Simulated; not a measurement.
GaP (zinc blende, F-43m), PBE (plane waves, PAW), all energies at zero smearing, with the estimated change up to a 700 eV cutoff added, with one set of potentials and settings (totals compare only within such a set). Cell of 2 atoms (1 Ga, 1 P): -4539.566 eV.

| element | reference phase | E (eV/atom) |
|---|---|---|
| Ga | Cmce, 4 atoms in the cell | -3783.0259 |
| P | Cmce, 4 atoms in the cell | -755.6733 |

Formation energy per atom, worked out: (-4539.566 − 1×(-3783.0259) − 1×(-755.6733))/2 = -0.433 eV/atom (-42 kJ per mol of atoms), at 0 K, without zero-point energy or fitted corrections.

Measured, for comparison: ΔH_f (eV/atom) -0.53 [room temperature; 298 K; sources disagree; as given in Amanda Wang, Ryan Kingsbury, Matthew McDermott et al., Scientific Reports (2021), doi:10.1038/s41598-021-94550-5] against -0.43. The calculation is for a static lattice.

The cell was relaxed with PBE under the symmetry of its start. The references are the lowest solids computed at this level, not always the standard phases. Scalar-relativistic: spin–orbit coupling is off unless named, which matters more the heavier the elements.

Potentials: the earlier of the program's two PAW sets.
